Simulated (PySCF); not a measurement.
# AlH3O (AlH2(OH)): HF/def2-TZVP (density fitting), part 2 of 2

PySCF 2.14.0. The steps go on from the part before.

## (3) A single-point energy at HF/def2-TZVP (density fitting, ddPCM tetrahydrofuran)

File mol.xyz:

```xyz
5

Al     0.271770     0.451120    -0.109270
H      1.798980     0.417230    -0.221380
H     -0.481020     1.769010    -0.311810
O     -0.555450    -0.920030     0.226660
H     -1.034280    -1.717330     0.415800
```

File input.py:

```python
from pyscf import gto, solvent
from pyscf import df

mol = gto.Mole()
mol.atom = 'mol.xyz'
mol.max_memory = 1860
mol.verbose = 4
mol.basis = 'def2-tzvp'
mol.symmetry = True
mol.build()

myscf = mol.RHF()
myscf = myscf.density_fit(auxbasis=df.aug_etb(mol, beta=2.0))
myscf = solvent.ddPCM(myscf)
myscf.with_solvent.eps = 7.4257  # tetrahydrofuran
myscf.init_guess = '1e'
myscf.max_cycle = 87
myscf.kernel()

e_tot = myscf.e_tot
print(f'total energy: {e_tot:.8f} hartree')
```

The run is started by

```
$ OMP_NUM_THREADS=1 python input.py
```

Log:

```text
PySCF version 2.14.0

[INPUT] num. atoms = 5
[INPUT] num. electrons = 24
[INPUT] charge = 0
[INPUT] spin (= nelec alpha-beta = 2S) = 0
[INPUT] symmetry True subgroup None
[INPUT] Mole.unit = angstrom
[INPUT] Symbol           X                Y                Z      unit          X                Y                Z       unit  Magmom
[INPUT]  1 Al     0.271770000000   0.451120000000  -0.109270000000 AA    0.513570868873   0.852493249314  -0.206490373631 Bohr   0.0
[INPUT]  2 H      1.798980000000   0.417230000000  -0.221380000000 AA    3.399579503570   0.788450430952  -0.418347569456 Bohr   0.0
[INPUT]  3 H     -0.481020000000   1.769010000000  -0.311810000000 AA   -0.908996060438   3.342944411617  -0.589235502901 Bohr   0.0
[INPUT]  4 O     -0.555450000000  -0.920030000000   0.226660000000 AA   -1.049648375890  -1.738604726384   0.428325323394 Bohr   0.0
[INPUT]  5 H     -1.034280000000  -1.717330000000   0.415800000000 AA   -1.954505936115  -3.245283365499   0.785748122594 Bohr   0.0

nuclear repulsion = 53.3196485801787
point group symmetry = C1
symmetry origin: [0. 0. 0.]
symmetry axis x: [1. 0. 0.]
symmetry axis y: [0. 1. 0.]
symmetry axis z: [0. 0. 1.]
num. orbitals of irrep A = 86
number of shells = 36
number of NR pGTOs = 133
number of NR cGTOs = 86
basis = def2-tzvp
ecp = {}
ETB for Al: l = 0, exps = 0.120083154226 * 2^n , n = 0..16
ETB for Al: l = 1, exps = 0.11791760094847326 * 2^n , n = 0..14
ETB for Al: l = 2, exps = 0.115791100784 * 2^n , n = 0..12
ETB for Al: l = 3, exps = 0.16032973639985815 * 2^n , n = 0..8
ETB for Al: l = 4, exps = 0.222 * 2^n , n = 0..3
ETB for O: l = 0, exps = 0.37009072714 * 2^n , n = 0..14
ETB for O: l = 1, exps = 0.3596832394503125 * 2^n , n = 0..11
ETB for O: l = 2, exps = 0.3495684254 * 2^n , n = 0..9
ETB for O: l = 3, exps = 0.6715230962267791 * 2^n , n = 0..5
ETB for O: l = 4, exps = 1.29 * 2^n , n = 0..2
ETB for H: l = 0, exps = 0.20614482 * 2^n , n = 0..8
ETB for H: l = 1, exps = 0.5743097700718665 * 2^n , n = 0..4
ETB for H: l = 2, exps = 1.6 * 2^n , n = 0..0

******** <class 'pyscf.solvent._attach_solvent.ddPCMDFRHF'> ********
method = ddPCMDFRHF
initial guess = 1e
damping factor = 0
level_shift factor = 0
DIIS = <class 'pyscf.scf.diis.CDIIS'>
diis_start_cycle = 1
diis_space = 8
diis_damp = 0
SCF conv_tol = 1e-09
SCF conv_tol_grad = None
SCF max_cycles = 87
direct_scf = False
<class 'pyscf.solvent.ddpcm.ddPCM'> does not have attributes  method
******** <class 'pyscf.solvent.ddpcm.ddPCM'> (In testing) ********

WARN: ddPCM is an experimental feature. It is still in testing.
Features and APIs may be changed in the future.

lebedev_order = 17 (110 grids per sphere)
lmax = 6
eta = 0.1
eps = 7.4257
frozen = False
equilibrium_solvation = False
radial grids:
    Treutler-Ahlrichs [JCP 102, 346 (1995); DOI:10.1063/1.469408] (M4) radial grids

becke partition: Becke, JCP 88, 2547 (1988); DOI:10.1063/1.454033
pruning grids: <function nwchem_prune>
grids dens level: 3
symmetrized grids: True
atomic radii adjust function: <function treutler_atomic_radii_adjust>
Set gradient conv threshold to 3.16228e-05
Initial guess from hcore.
  HOMO = -12.7952124840042  LUMO = -12.6699409328059  gap/eV = 3.40881
******** <class 'pyscf.df.df.DF'> ********
auxbasis = {'Al': [[0, [np.float64(7869.769595355136), 1]], [0, [np.float64(3934.884797677568), 1]], [0, [np.float64(1967.442398838784), 1]], [0, [np.float64(983.721199419392), 1]], [0, [np.float64(491.860599709696), 1]], [0, [np.float64(245.930299854848), 1]], [0, [np.float64(122.965149927424), 1]], [0, [np.float64(61.482574963712), 1]], [0, [np.float64(30.741287481856), 1]], [0, [np.float64(15.370643740928), 1]], [0, [np.float64(7.685321870464), 1]], [0, [np.float64(3.842660935232), 1]], [0, [np.float64(1.921330467616), 1]], [0, [np.float64(0.960665233808), 1]], [0, [np.float64(0.480332616904), 1]], [0, [np.float64(0.240166308452), 1]], [0, [np.float64(0.120083154226), 1]], [1, [np.float64(1931.9619739397858), 1]], [1, [np.float64(965.9809869698929), 1]], [1, [np.float64(482.99049348494646), 1]], [1, [np.float64(241.49524674247323), 1]], [1, [np.float64(120.74762337123661), 1]], [1, [np.float64(60.37381168561831), 1]], [1, [np.float64(30.186905842809153), 1]], [1, [np.float64(15.093452921404577), 1]], [1, [np.float64(7.546726460702288), 1]], [1, [np.float64(3.773363230351144), 1]], [1, [np.float64(1.886681615175572), 1]], [1, [np.float64(0.943340807587786), 1]], [1, [np.float64(0.471670403793893), 1]], [1, [np.float64(0.2358352018969465), 1]], [1, [np.float64(0.11791760094847326), 1]], [2, [np.float64(474.280348811264), 1]], [2, [np.float64(237.140174405632), 1]], [2, [np.float64(118.570087202816), 1]], [2, [np.float64(59.285043601408), 1]], [2, [np.float64(29.642521800704), 1]], [2, [np.float64(14.821260900352), 1]], [2, [np.float64(7.410630450176), 1]], [2, [np.float64(3.705315225088), 1]], [2, [np.float64(1.852657612544), 1]], [2, [np.float64(0.926328806272), 1]], [2, [np.float64(0.463164403136), 1]], [2, [np.float64(0.231582201568), 1]], [2, [np.float64(0.115791100784), 1]], [3, [np.float64(41.044412518363686), 1]], [3, [np.float64(20.522206259181843), 1]], [3, [np.float64(10.261103129590921), 1]], [3, [np.float64(5.130551564795461), 1]], [3, [np.float64(2.5652757823977304), 1]], [3, [np.float64(1.2826378911988652), 1]], [3, [np.float64(0.6413189455994326), 1]], [3, [np.float64(0.3206594727997163), 1]], [3, [np.float64(0.16032973639985815), 1]], [4, [np.float64(1.776), 1]], [4, [np.float64(0.888), 1]], [4, [np.float64(0.444), 1]], [4, [np.float64(0.222), 1]]], 'O': [[0, [np.float64(6063.56647346176), 1]], [0, [np.float64(3031.78323673088), 1]], [0, [np.float64(1515.89161836544), 1]], [0, [np.float64(757.94580918272), 1]], [0, [np.float64(378.97290459136), 1]], [0, [np.float64(189.48645229568), 1]], [0, [np.float64(94.74322614784), 1]], [0, [np.float64(47.37161307392), 1]], [0, [np.float64(23.68580653696), 1]], [0, [np.float64(11.84290326848), 1]], [0, [np.float64(5.92145163424), 1]], [0, [np.float64(2.96072581712), 1]], [0, [np.float64(1.48036290856), 1]], [0, [np.float64(0.74018145428), 1]], [0, [np.float64(0.37009072714), 1]], [1, [np.float64(736.63127439424), 1]], [1, [np.float64(368.31563719712), 1]], [1, [np.float64(184.15781859856), 1]], [1, [np.float64(92.07890929928), 1]], [1, [np.float64(46.03945464964), 1]], [1, [np.float64(23.01972732482), 1]], [1, [np.float64(11.50986366241), 1]], [1, [np.float64(5.754931831205), 1]], [1, [np.float64(2.8774659156025), 1]], [1, [np.float64(1.43873295780125), 1]], [1, [np.float64(0.719366478900625), 1]], [1, [np.float64(0.3596832394503125), 1]], [2, [np.float64(178.9790338048), 1]], [2, [np.float64(89.4895169024), 1]], [2, [np.float64(44.7447584512), 1]], [2, [np.float64(22.3723792256), 1]], [2, [np.float64(11.1861896128), 1]], [2, [np.float64(5.5930948064), 1]], [2, [np.float64(2.7965474032), 1]], [2, [np.float64(1.3982737016), 1]], [2, [np.float64(0.6991368508), 1]], [2, [np.float64(0.3495684254), 1]], [3, [np.float64(21.48873907925693), 1]], [3, [np.float64(10.744369539628465), 1]], [3, [np.float64(5.372184769814233), 1]], [3, [np.float64(2.6860923849071163), 1]], [3, [np.float64(1.3430461924535582), 1]], [3, [np.float64(0.6715230962267791), 1]], [4, [np.float64(5.16), 1]], [4, [np.float64(2.58), 1]], [4, [np.float64(1.29), 1]]], 'H': [[0, [np.float64(52.77307392), 1]], [0, [np.float64(26.38653696), 1]], [0, [np.float64(13.19326848), 1]], [0, [np.float64(6.59663424), 1]], [0, [np.float64(3.29831712), 1]], [0, [np.float64(1.64915856), 1]], [0, [np.float64(0.82457928), 1]], [0, [np.float64(0.41228964), 1]], [0, [np.float64(0.20614482), 1]], [1, [np.float64(9.188956321149863), 1]], [1, [np.float64(4.594478160574932), 1]], [1, [np.float64(2.297239080287466), 1]], [1, [np.float64(1.148619540143733), 1]], [1, [np.float64(0.5743097700718665), 1]], [2, [np.float64(1.6), 1]]]}
tot grids = 62686
ddPCM E_diel = -0.0587957506454401
Solvent Energy = -0.0587957506454401
init E= -267.832596409973
  HOMO = 0.352830722708339  LUMO = 0.364371805006108  gap/eV = 0.31405
ddPCM E_diel = -0.451587265781118
Solvent Energy = -0.451587265781118
cycle= 1 E= -252.89150987101  delta_E= 14.9  |g|= 12.9  |ddm|= 84.1
  HOMO = -3.47376305784439  LUMO = -3.33079796185404  gap/eV = 3.89028
ddPCM E_diel = -0.178641919291645
Solvent Energy = -0.178641919291645
cycle= 2 E= -286.605782620455  delta_E= -33.7  |g|= 16.9  |ddm|= 85.1
  HOMO = -1.42375588169319  LUMO = -1.36516051449258  gap/eV = 1.59446
ddPCM E_diel = -0.0830416119470638
Solvent Energy = -0.0830416119470638
cycle= 3 E= -310.845380061232  delta_E= -24.2  |g|= 7.63  |ddm|= 8.67
  HOMO = -0.298452193169602  LUMO = -0.234832199900062  gap/eV = 1.73119
ddPCM E_diel = -0.0316420966445333
Solvent Energy = -0.0316420966445333
cycle= 4 E= -316.648223026577  delta_E= -5.8  |g|= 3.48  |ddm|= 10.3
  HOMO = -0.341295187419114  LUMO = 0.0161792628183895  gap/eV = 9.72738
ddPCM E_diel = -0.00355783209280203
Solvent Energy = -0.00355783209280203
cycle= 5 E= -318.236675407268  delta_E= -1.59  |g|= 1.53  |ddm|= 4.53
  HOMO = -0.386319518327333  LUMO = 0.0868048736926738  gap/eV = 12.87437
ddPCM E_diel = -0.00307205572709086
Solvent Energy = -0.00307205572709086
cycle= 6 E= -318.601749221307  delta_E= -0.365  |g|= 0.163  |ddm|= 0.733
  HOMO = -0.418975035024438  LUMO = 0.0748136814448435  gap/eV = 13.43668
ddPCM E_diel = -0.00321410004478798
Solvent Energy = -0.00321410004478798
cycle= 7 E= -318.609167959649  delta_E= -0.00742  |g|= 0.035  |ddm|= 0.182
  HOMO = -0.419121753687534  LUMO = 0.0744146195205302  gap/eV = 13.42981
ddPCM E_diel = -0.00328676270803683
Solvent Energy = -0.00328676270803683
cycle= 8 E= -318.609491100476  delta_E= -0.000323  |g|= 0.0049  |ddm|= 0.0321
  HOMO = -0.419551084872204  LUMO = 0.074040333837739  gap/eV = 13.43131
ddPCM E_diel = -0.00330635185911392
Solvent Energy = -0.00330635185911392
cycle= 9 E= -318.609500784755  delta_E= -9.68e-06  |g|= 0.00128  |ddm|= 0.00932
  HOMO = -0.419615360854877  LUMO = 0.0740313649608519  gap/eV = 13.43281
ddPCM E_diel = -0.00330886961400368
Solvent Energy = -0.00330886961400368
cycle= 10 E= -318.609500783206  delta_E= 1.55e-09  |g|= 0.000329  |ddm|= 0.00207
  HOMO = -0.41956270701121  LUMO = 0.0740452270392559  gap/eV = 13.43176
ddPCM E_diel = -0.00330914192922923
Solvent Energy = -0.00330914192922923
cycle= 11 E= -318.60950077551  delta_E= 7.7e-09  |g|= 6.94e-05  |ddm|= 0.000476
  HOMO = -0.419569734357083  LUMO = 0.0740364499029806  gap/eV = 13.43171
ddPCM E_diel = -0.00330916902420947
Solvent Energy = -0.00330916902420947
cycle= 12 E= -318.609500789243  delta_E= -1.37e-08  |g|= 1.33e-05  |ddm|= 0.0001
  HOMO = -0.419569013673701  LUMO = 0.0740363756640564  gap/eV = 13.43169
ddPCM E_diel = -0.00330916249746638
Solvent Energy = -0.00330916249746638
cycle= 13 E= -318.60950079551  delta_E= -6.27e-09  |g|= 3.62e-06  |ddm|= 2.02e-05
  HOMO = -0.419569075794037  LUMO = 0.0740361781393454  gap/eV = 13.43168
ddPCM E_diel = -0.00330916417247319
Solvent Energy = -0.00330916417247319
cycle= 14 E= -318.609500796547  delta_E= -1.04e-09  |g|= 7.59e-07  |ddm|= 5.96e-06
  HOMO = -0.419569049974591  LUMO = 0.0740361822426015  gap/eV = 13.43168
ddPCM E_diel = -0.00330916622389883
Solvent Energy = -0.00330916622389883
cycle= 15 E= -318.609500796012  delta_E= 5.35e-10  |g|= 1.67e-07  |ddm|= 1.21e-06
  HOMO = -0.419569022496738  LUMO = 0.0740361994158582  gap/eV = 13.43168
ddPCM E_diel = -0.00330916674473765
Solvent Energy = -0.00330916674473765
Extra cycle  E= -318.609500795835  delta_E= 1.77e-10  |g|= 6.96e-08  |ddm|= 2.84e-07
converged SCF energy = -318.609500795835
total energy: -318.60950080 hartree
```

Run time: 4.5 s. Hardware: 1 thread of Intel Xeon 6975P-C (Granite Rapids), shared host; peak memory 0.26 GiB.

## (4) Outcome

The summary covers parts 1 to 2.

At HF/def2-TZVP (density fitting):

| quantity | value |
| --- | --- |
| gas phase: total energy | -318.60634 Eh |
| gas phase: dipole moment | 1.30 D |
| gas phase: HOMO energy | -11.33 eV |
| gas phase: LUMO energy | 1.85 eV |
| gas phase: HOMO–LUMO gap | 13.18 eV |
| ddPCM, tetrahydrofuran: total energy | -318.60950 Eh |
| ddPCM, tetrahydrofuran: dipole moment | 1.41 D |
| ddPCM, tetrahydrofuran: HOMO energy | -11.42 eV |
| ddPCM, tetrahydrofuran: LUMO energy | 2.01 eV |
| ddPCM, tetrahydrofuran: HOMO–LUMO gap | 13.43 eV |
| ddPCM, tetrahydrofuran: solvent term in the energy | -8.7 kJ/mol |
| energy change from gas to solvent at fixed shape | -0.086 eV |

In words: The solvent model (ddPCM, tetrahydrofuran) lowers the energy by 0.09 eV (−8.3 kJ/mol) at the same shape. It holds the electrostatic part alone, without cavity or dispersion terms. Mulliken charges (gas phase) run from -0.72 on O4 to +0.70 on Al1; they depend strongly on the basis. Mulliken charges (ddPCM, tetrahydrofuran) run from -0.74 on O4 to +0.76 on Al1; they depend strongly on the basis.
